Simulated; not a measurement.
Rock-salt SrSe, treated with PBEsol-D3(BJ) (plane waves, PAW).

Run with plane-wave cutoff 520 eV, 10×10×10 k mesh, Fermi–Dirac smearing 0.01 eV, scalar-relativistic PAW data made under PBE.

Computed at the level's own relaxed cell.

Question: Predict the equilibrium lattice constant a, pressure derivative B′ of the bulk modulus, bulk modulus B0, smallest direct gap on the k points sampled and Γ–Γ gap.

Answer: 
- equilibrium lattice constant a = 6.112 Å
- pressure derivative B′ of the bulk modulus = 4.3
- bulk modulus B0 = 49.9 GPa
- smallest direct gap on the k points sampled = 2.54 eV
- Γ–Γ gap = 3.13 eV

Measured, for comparison: lattice constant a 6.234 Å (room temperature, no zero-point or thermal correction; as tabulated in Lucero et al. (2012), arXiv:1111.4515). Computed (rounded) less measured: lattice constant a -2.0 %. A static lattice is as a rule a little smaller and stiffer than an uncorrected measurement, which narrows the difference in the lattice constant a and would widen misses of the other sign.

Spin–orbit coupling is not included.

The computed numbers hold no vibrational or temperature effects.

Computing time: around 25 core-seconds (rough).
